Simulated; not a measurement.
**C₃H₃F₃: one molecule under many settings**

How do the results and run time of C₃H₃F₃ respond when the settings are drawn wide?

Method: the settings change from run to run; program: unnamed code, Gaussian basis.

**1. The relaxed structure**

An earlier PBE0-D4 in a triple-zeta def2 set relaxation fixed the geometry.

SMILES `C=CC(F)(F)F`, 9 atoms, charge 0, spin multiplicity 1.

Atoms are counted from 1 here; the program's logs count them from 0.

Bond lengths: C1–C2 1.320 Å, C1–H7 1.083 Å, C1–H8 1.083 Å, C2–C3 1.492 Å, C2–H9 1.084 Å, C3–F4 1.342 Å, C3–F5 1.342 Å, C3–F6 1.335 Å. Angles: C2–C1–H7 121.5°, C2–C1–H8 120.9°, H7–C1–H8 117.7°, C1–C2–C3 123.3°, C1–C2–H9 122.6°, C3–C2–H9 114.1°, C2–C3–F4 111.0°, C2–C3–F5 111.0°, C2–C3–F6 113.1°, F4–C3–F5 106.7°, F4–C3–F6 107.4°, F5–C3–F6 107.4°.

Geometry (Å):

```xyz
9
charge 0, multiplicity 1
C     0.1849   -1.2795    0.5580
C    -0.4989   -0.1943    0.2443
C     0.0926    0.9617   -0.4902
F    -0.5642    1.1885   -1.6386
F     0.0033    2.0880    0.2345
F     1.3805    0.7846   -0.7954
H     1.2300   -1.3854    0.2935
H    -0.2835   -2.0964    1.0927
H    -1.5447   -0.0672    0.5012
```

**2. B2GP-PLYP/6-31++G****

Options: a point charge of 2.00 e beside it, high accuracy.

File in.yaml:

```yaml
crystal:
  periodic: [false, false, false]
  atoms:
    - {symbol: C, position_ang: [0.184916, -1.279462, 0.558044]}
    - {symbol: C, position_ang: [-0.498859, -0.194320, 0.244253]}
    - {symbol: C, position_ang: [0.092575, 0.961682, -0.490195]}
    - {symbol: F, position_ang: [-0.564192, 1.188525, -1.638611]}
    - {symbol: F, position_ang: [0.003264, 2.088009, 0.234548]}
    - {symbol: F, position_ang: [1.380536, 0.784578, -0.795397]}
    - {symbol: H, position_ang: [1.230018, -1.385433, 0.293460]}
    - {symbol: H, position_ang: [-0.283523, -2.096354, 1.092732]}
    - {symbol: H, position_ang: [-1.544726, -0.067225, 0.501155]}
basis:
  gaussian: {orbitals: "6-31++G**", point_charges: [{charge: 2.00, position_ang: [4.508, 0.971, -0.368]}]}
hamiltonian: {xc: {name: B2GP-PLYP}}
accuracy: high
output: {forces: true}
```

Command:

```console
dft run in.yaml --threads 4 --pin off --events-out ev --progress --plain --max-ram 10444MiB
```

Log, shortened:

```text
Functional definition: B2GP-PLYP
  name "B2GP-PLYP"
  cite "Karton, Tarnopolsky, Lamère, Schatz & Martin, J. Phys. Chem. A 112, 12868 (2008) doi:10.1021/jp801805p"
  cite "Becke, Phys. Rev. A 38, 3098 (1988) doi:10.1103/PhysRevA.38.3098"
  cite "Lee, Yang & Parr, Phys. Rev. B 37, 785 (1988) doi:10.1103/PhysRevB.37.785"
[...]
2816 factors; integrals over basis functions are off by at most 3.5e-9 eV
[...]
mean field -11288.85412552 eV, -414.8577372526 hartree, gradient 1.1e-8 eV, S^2 0.000000; 0 other end points of the search recorded, 0 dependent functions left out
6 core orbitals not correlated: weight in the atoms' cores, before any rotation towards them, 1.000 or more for the frozen orbitals, at most 0.000 for the correlated occupied ones
reference -11288.85414738 eV, -414.8577380559 hartree; 18, 18 occupied and 108, 108 virtual orbitals, 2816 factors
second order -28.91509645 eV of doubles, -0.00000000 eV of singles
[...]
Total energy: -11299.26358210 eV, -415.2402777262 hartree
Atom 0 at     0.184916    -1.279462     0.558044 Å, force     0.241911    -0.536816     0.262227 eV/Å
Atom 1 at    -0.498859    -0.194320     0.244253 Å, force    -0.249807     0.456597    -0.076414 eV/Å
Atom 2 at     0.092575     0.961682    -0.490195 Å, force    -3.525271    -0.054660     0.526256 eV/Å
Atom 3 at    -0.564192     1.188525    -1.638611 Å, force     0.448873    -0.017221    -0.069022 eV/Å
Atom 4 at     0.003264     2.088009     0.234548 Å, force     0.475182     0.284619     0.123322 eV/Å
Atom 5 at     1.380536     0.784578    -0.795397 Å, force     3.103270    -0.113591    -0.503536 eV/Å
Atom 6 at     1.230018    -1.385433     0.293460 Å, force    -0.067465    -0.150950    -0.003142 eV/Å
Atom 7 at    -0.283523    -2.096354     1.092732 Å, force     0.117708     0.049053    -0.076714 eV/Å
Atom 8 at    -1.544726    -0.067225     0.501155 Å, force     0.099427     0.028421    -0.071484 eV/Å
Dipole moment:    -0.624113    -0.510165     0.301293 e Å
```

Wall time 17 s (4 threads of Arm Neoverse V1, shared host); peak memory 0.68 GiB.

Largest force 3.565 eV/Å, dipole 4.13 D.

**3. wB97X/def2-mTZVP**

Options: multiplicity 3, restricted open-shell orbitals, a grid of angular degree 11, relativity set to scalar, high accuracy, the search for lower states set to full.

in.yaml: that of step 2 with these lines changed.

```diff
@@ -13,5 +13,6 @@
 basis:
-  gaussian: {orbitals: "6-31++G**", point_charges: [{charge: 2.00, position_ang: [4.508, 0.971, -0.368]}]}
-hamiltonian: {xc: {name: B2GP-PLYP}}
+  gaussian: {orbitals: def2-mTZVP, final_grid: {core_spheres: 5, valence_spheres: 4, degree: 11}}
+magnetization: {spin_polarized: false, initial_magnetization: 2}
+hamiltonian: {xc: {name: wB97X}, pseudopotentials: {relativity: scalar}}
 accuracy: high
-output: {forces: true}
+scf: {lower_state_search: full}
```

The command is unchanged.

Log, shortened:

```text
Functional definition: wB97X
  name "wB97X"
  cite "Chai & Head-Gordon, J. Chem. Phys. 128, 084106 (2008) doi:10.1063/1.2834918"
  cite "Becke, J. Chem. Phys. 107, 8554 (1997) doi:10.1063/1.475007"
[...]
  # The coefficients of nought are those of the uniform gas.
[...]
      + exact_x_lr(omega)
[...]
      + integral(e_c_pw_opposite_spin*poly(b97_u_opposite, 1, cos1, cos2, cos3, cos4))
2551 factors; integrals over basis functions are off by at most 3.5e-9 eV
387 factors; integrals over basis functions are off by at most 1.8e-9 eV
[...]
mean field -11315.21587073 eV, -415.8265135204 hartree, gradient 6.1e-8 eV, S^2 2.000000; 8 other end points of the search recorded, 0 dependent functions left out
reference -11315.21586789 eV, -415.8265134161 hartree; 25, 23 occupied and 98, 100 virtual orbitals, 2551 factors
Total energy: -11315.21586789 eV, -415.8265134161 hartree
Relativity: scalar
```

Wall time 24 s (4 threads of Arm Neoverse V1, shared host); peak memory 0.64 GiB.

**4. SVWN5/cc-pVTZ**

Set apart from the defaults: charge +1, multiplicity 2, restricted open-shell orbitals, relativity set to scalar, high accuracy.

in.yaml: that of step 3 with these lines changed.

```diff
@@ -13,6 +13,6 @@
 basis:
-  gaussian: {orbitals: def2-mTZVP, final_grid: {core_spheres: 5, valence_spheres: 4, degree: 11}}
-magnetization: {spin_polarized: false, initial_magnetization: 2}
-hamiltonian: {xc: {name: wB97X}, pseudopotentials: {relativity: scalar}}
+  gaussian: {orbitals: cc-pVTZ}
+total_charge: 1
+magnetization: {spin_polarized: false, initial_magnetization: 1}
+hamiltonian: {xc: {name: SVWN5}, pseudopotentials: {relativity: scalar}}
 accuracy: high
-scf: {lower_state_search: full}
```

Launched as before.

Log, shortened:

```text
Functional definition: SVWN5
  name "SVWN5"
  cite "Dirac, Proc. Camb. Phil. Soc. 26, 376 (1930) doi:10.1017/S0305004100016108"
  cite "Slater, Phys. Rev. 81, 385 (1951) doi:10.1103/PhysRev.81.385"
  cite "Vosko, Wilk & Nusair, Can. J. Phys. 58, 1200 (1980) doi:10.1139/p80-159"
[...]
3947 factors; integrals over basis functions are off by at most 7.2e-9 eV
[...]
mean field -11230.46507446 eV, -412.7119792038 hartree, gradient 7.8e-8 eV, S^2 0.750000; 10 other end points of the search recorded, 0 dependent functions left out
reference -11230.46507708 eV, -412.7119793001 hartree; 24, 23 occupied and 198, 199 virtual orbitals, 3947 factors
Total energy: -11230.46507708 eV, -412.7119793001 hartree
Relativity: scalar
```

Run time: 13 s. Hardware: 4 threads of Arm Neoverse V1, shared host; peak memory 1.4 GiB.

**5. HF/cc-pVTZ-DK**

Options: the search for lower states set to full.

in.yaml: that of step 4 with these lines changed.

```diff
@@ -13,6 +13,4 @@
 basis:
-  gaussian: {orbitals: cc-pVTZ}
-total_charge: 1
-magnetization: {spin_polarized: false, initial_magnetization: 1}
-hamiltonian: {xc: {name: SVWN5}, pseudopotentials: {relativity: scalar}}
-accuracy: high
+  gaussian: {orbitals: cc-pVTZ-DK}
+hamiltonian: {xc: {name: HF}}
+scf: {lower_state_search: full}
```

Launched as before.

Log:

```text
Functional definition: HF
  name "HF"
  cite "Fock, Z. Phys. 61, 126 (1930) doi:10.1007/BF01340294"
  parent pbe
  exchange = exact_x
  correlation = 0
1389 factors; their error is unknown
mean field evaluation 1: about -11264.6389 eV, gradient 4.6e1 eV
mean field evaluation 2: about -11267.6629 eV, gradient 2.6e1 eV
mean field evaluation 4: about -11268.6372 eV, gradient 1.2e0 eV
mean field evaluation 8: about -11268.7509 eV, gradient 5.5e-1 eV
mean field -11268.75117830 eV, -414.1189675687 hartree, gradient 2.4e-5 eV, S^2 0.000000; 0 other end points of the search recorded, 0 dependent functions left out
reference -11268.75117830 eV, -414.1189675687 hartree; 24, 24 occupied and 198, 198 virtual orbitals, 1389 factors
Total energy: -11268.75117830 eV, -414.1189675687 hartree
Relativity: scalar
```

Wall time 0.95 s (4 threads of Arm Neoverse V1, shared host); peak memory 0.42 GiB.

**6. HF/pcseg-2**

Set apart from the defaults: charge -1, multiplicity 2, high accuracy.

in.yaml: that of step 5 with these lines changed.

```diff
@@ -13,4 +13,7 @@
 basis:
-  gaussian: {orbitals: cc-pVTZ-DK}
+  gaussian: {orbitals: pcseg-2}
+total_charge: -1
+magnetization: {spin_polarized: true, initial_magnetization: 1}
 hamiltonian: {xc: {name: HF}}
-scf: {lower_state_search: full}
+accuracy: high
+output: {forces: true}
```

Same command.

Log, shortened:

```text
Functional definition: HF
  name "HF"
  cite "Fock, Z. Phys. 61, 126 (1930) doi:10.1007/BF01340294"
  parent pbe
[...]
4048 factors; integrals over basis functions are off by at most 9.5e-9 eV
[...]
mean field -11258.37925545 eV, -413.7378064343 hartree, gradient 2.0e-8 eV, S^2 0.763513; 2 other end points of the search recorded, 0 dependent functions left out
[...]
reference -11258.37925545 eV, -413.7378064343 hartree; 25, 24 occupied and 197, 198 virtual orbitals, 4048 factors
Total energy: -11258.37925545 eV, -413.7378064343 hartree
Atom 0 at     0.184916    -1.279462     0.558044 Å, force     3.029983    -4.807951     1.389459 eV/Å
Atom 1 at    -0.498859    -0.194320     0.244253 Å, force    -2.406014     4.940504    -1.642871 eV/Å
Atom 2 at     0.092575     0.961682    -0.490195 Å, force    -1.248833    -2.920666     1.783508 eV/Å
Atom 3 at    -0.564192     1.188525    -1.638611 Å, force     0.493923     1.135991    -0.325958 eV/Å
Atom 4 at     0.003264     2.088009     0.234548 Å, force     0.325145     0.866573    -0.885837 eV/Å
Atom 5 at     1.380536     0.784578    -0.795397 Å, force    -0.435806     0.681402    -0.195046 eV/Å
Atom 6 at     1.230018    -1.385433     0.293460 Å, force    -0.349465    -0.173021     0.188881 eV/Å
Atom 7 at    -0.283523    -2.096354     1.092732 Å, force     0.260931     0.151610    -0.151366 eV/Å
Atom 8 at    -1.544726    -0.067225     0.501155 Å, force     0.330135     0.125557    -0.160770 eV/Å
Dipole moment:     0.059200     0.761164    -0.382935 e Å
```

Wall time 35 s (4 threads of Arm Neoverse V1, shared host); peak memory 1.6 GiB.

Largest force 5.850 eV/Å, ⟨S²⟩ 0.764.

(Part 1 of 2 ends here.)
